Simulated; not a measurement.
Bi (A7 (α-As type)): measured values beside static-lattice DFT from the program (plane waves, PAW), each functional on its own relaxed cell.

Basis and source of the measured values:
- V, B₀: static lattice; 0 K; as given in K. Lejaeghere, V. Van Speybroeck, G. Van Oost et al., Critical reviews in solid state and materials sciences (2013), arXiv:1204.2733
- C11, C12, C13, C33, C44: 0 K or low temperature; 4 K; as given in B. Arnaud, S. Lebègue, G. Raffy, Physical review. B. (2016), arXiv:1602.08959

```
quantity     measured    LDA  PBE  PBE+D3(BJ)  PBEsol  r²SCAN  r²SCAN+D4
-----------  --------  -----  ---  ----------  ------  ------  ---------
V (Å³/atom)     35.13  33.50    ?       34.58   34.43   36.71      35.87
B₀ (GPa)         32.1   41.3    ?        37.6    37.2    24.3       28.3
C11 (GPa)        69.3   77.9    ?        71.7    72.4    69.7          –
C12 (GPa)        24.5   33.6    ?        30.1    31.0    25.6          –
C13 (GPa)        25.4   30.4    ?        27.9    27.5    19.9          –
C33 (GPa)        40.4   47.0    ?        41.9    41.6    25.4          –
C44 (GPa)        13.5   12.8    ?        13.7    11.4    10.5          –
```

Problem. Fill in the missing entries.

Solution. 
- V (Å³/atom), PBE: 36.87
- B₀ (GPa), PBE: 25.9
- C11 (GPa), PBE: 62.6
- C12 (GPa), PBE: 25.2
- C13 (GPa), PBE: 19.7
- C33 (GPa), PBE: 27.9
- C44 (GPa), PBE: 7.3

Errors where the measurement is reduced to the static lattice: V: LDA -4.6 %, PBE 5.0 %, PBE+D3(BJ) -1.6 %, PBEsol -2.0 %, r²SCAN 4.5 %, r²SCAN+D4 2.1 %; B₀: LDA 28.9 %, PBE -19.2 %, PBE+D3(BJ) 17.2 %, PBEsol 15.9 %, r²SCAN -24.1 %, r²SCAN+D4 -11.9 %.

Where the basis is not the static lattice, differences also hold thermal and zero-point effects, which the calculations leave out.

All cells were relaxed under the symmetry of their starts (and spin orders); stability against distortions was not tested throughout. Scalar-relativistic: spin–orbit coupling is off unless named, which matters more the heavier the elements.

Potentials: the later of the program's two PAW sets.

The program is a plane-wave DFT code.
